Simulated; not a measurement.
With r²SCAN in a plane-wave PAW code, ZrS2 in the CdI2 type structure (P-3m1) relaxes to a = 3.691 Å, c = 6.099 Å. Zr has 6 nearest neighbours from 2.57 Å (octahedral); S has 3 nearest neighbours from 2.57 Å (trigonal pyramidal). Against the elements it lies at -1.80 eV/atom, with no fitted shifts.

It is gapped at this level: 1.37 eV (indirect). The valence maximum lies on the K–Γ line, 78 % of the way from K and the conduction minimum at L (3 equivalent valleys).

Measured, for comparison: gap (eV) 1.70 [fundamental, indirect; temperature not stated; as given in Miłosz Rybak, Tomasz Woźniak, Magdalena Birowska et al., Nanomaterials (2022), arXiv:2210.12074] against 1.37 (no spin–orbit coupling); a (Å) 3.662 [temperature not stated; as given in Torbjörn Björkman, The Journal of Chemical Physics (2014), arXiv:1406.2436] against 3.691; c (Å) 5.805 [temperature not stated; as given in Torbjörn Björkman, The Journal of Chemical Physics (2014), arXiv:1406.2436] against 6.099. The calculation is for a static lattice.

The cell was relaxed with r²SCAN under the symmetry of its start. The run is not spin-polarised. A crystal of weakly bound layers computed without a dispersion correction: the cell and the soft elastic constants depend strongly on that. The references are the lowest solids computed at this level, not always the standard phases. Scalar-relativistic: spin–orbit coupling is off unless named, which matters more the heavier the elements.

Potentials: the earlier of the program's two PAW sets. The files were generated under PBE; for other functionals the program regenerates the frozen cores, and for LDA and PBEsol the local potential too.
